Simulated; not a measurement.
## Property card for SnS

SnS:
```xyz
8
Lattice="11.1593 0.0000 0.0000 0.0000 3.9996 0.0000 0.0000 0.0000 4.2619" Properties=species:S:1:pos:R:3 pbc="T T T"
Sn     6.9018     0.9999     1.6538
Sn     4.2575     2.9997     2.6081
Sn     9.8371     2.9997     3.7847
Sn     1.3222     0.9999     0.4771
S      3.9381     0.9999     0.1060
S      7.2212     2.9997     4.1559
S      1.6415     2.9997     2.2369
S      9.5178     0.9999     2.0250
```

Space group Pnma (No. 62); conventional cell a = 11.1593 Å, b = 3.9996 Å, c = 4.2619 Å, α = 90.00°, β = 90.00°, γ = 90.00°.

Method: DFT-PBE+D3(BJ) with PAW potentials. The cell and atoms are relaxed at this level. Other levels are named where they apply.

**Cell and energy**

```
Property                                                       Value
-----------------------------------------------------  -------------
Volume per atom                                             23.78 Å³
Density                                                   5.26 g/cm³
Formation energy from the elements (no fitted shifts)  -0.52 eV/atom
```

**Electronic structure**

```
Property                                                                                                                                                                   Result
------------------------------------------------  -------------------------------------------------------------------------------------------------------------------------------
Band gap                                                                                                                                                       0.65 eV (indirect)
Valence-band maximum                                                     on the Γ–Z line, 88 % of the way from Γ (k = 0.000, 0.000, 0.440 in fractions of the reciprocal vectors)
Conduction-band minimum                           on the Y–Γ line, 36 % of the way from Y (k = 0.000, 0.319, 0.000 in fractions of the reciprocal vectors) (2 equivalent valleys)
Smallest direct gap on the standard path                                                                                                                                  0.77 eV
Electron effective mass                                                                                                                   0.093, 0.18, 0.81 mₑ (principal values)
Electron effective mass with spin–orbit coupling                                                                                          0.093, 0.18, 0.67 mₑ (principal values)
Hole effective mass                                                                                                                         0.17, 0.17, 1.9 mₑ (principal values)
Hole effective mass with spin–orbit coupling                                                                                                0.17, 0.17, 1.9 mₑ (principal values)
Gap with spin–orbit coupling                                                                                                                                              0.63 eV
```

**Mechanics**

```
Property                              Result
----------------------------------  --------
Bulk modulus (Birch–Murnaghan fit)  34.2 GPa
Pressure derivative B′                   8.2
```

Measured values beside these (the calculation is for a static lattice, so differences also hold thermal and zero-point effects unless the basis says static lattice):

| quantity | measured | PBE+D3(BJ) | basis and source |
|---|---|---|---|
| gap (eV) | 1.08 | 0.65 (0.63 with spin–orbit coupling) | compiled measured gap; kind and temperature not stated; temperature not stated; as given in Manish Kothakonda, Aaron D. Kaplan, Eric B. Isaacs et al., ACS Materials Au (2022), arXiv:2208.02841 |

The PBE+D3(BJ) relaxation kept the symmetry of its start. The references are the lowest solids computed at this level, not always the standard phases. Spin–orbit coupling is left out wherever it is not named.

Potentials: the earlier of the program's two PAW sets.
